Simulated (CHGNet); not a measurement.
We consider bcc Rb, described by the machine-learned potential CHGNet 0.3.0 (trained on PBE and PBE+U data).

Computed at the level's own relaxed cell.

Elastic tensor (GPa, Voigt notation, ions relaxed):

```
   13.5    11.3    11.3     0.0     0.0     0.0
   11.3    13.5    11.3     0.0     0.0     0.0
   11.3    11.3    13.5     0.0     0.0     0.0
    0.0     0.0     0.0     2.5     0.0     0.0
    0.0     0.0     0.0     0.0     2.5     0.0
    0.0     0.0     0.0     0.0     0.0     2.5
```

Worked from these constants: the tetragonal shear constant is C′ = (C11 − C12)/2 = 1.1 GPa against C44 = 2.5 GPa, so the tetragonal shear is the softer. The Zener ratio C44/C′ is roughly 2.3 from these rounded values (1 for an isotropic solid), and the Cauchy pressure C12 − C44 is 8.8 GPa. With C11 + 2C12 = 36.1 GPa all three Born conditions hold; they don't test modes at the zone boundary.

Measured, for comparison: elastic constant C11 3.4 GPa, elastic constant C12 2.9 GPa, elastic constant C44 2.2 GPa (temperature not stated, no zero-point or thermal correction; as tabulated in arXiv:1601.06701). Computed less measured: elastic constant C11 +297 %, elastic constant C12 +290 %, elastic constant C44 +14 %.

A machine-learned potential is trained on density-functional data: it inherits that level's misses and adds fitting errors of its own.

Note: this model's volume lies 8 % below that of the starting cell (a generated bcc cell, not a measured reference); the energies of CHGNet 0.3.0 hold corrections fitted to measured formation enthalpies.

Static lattice: no zero-point or thermal effects.
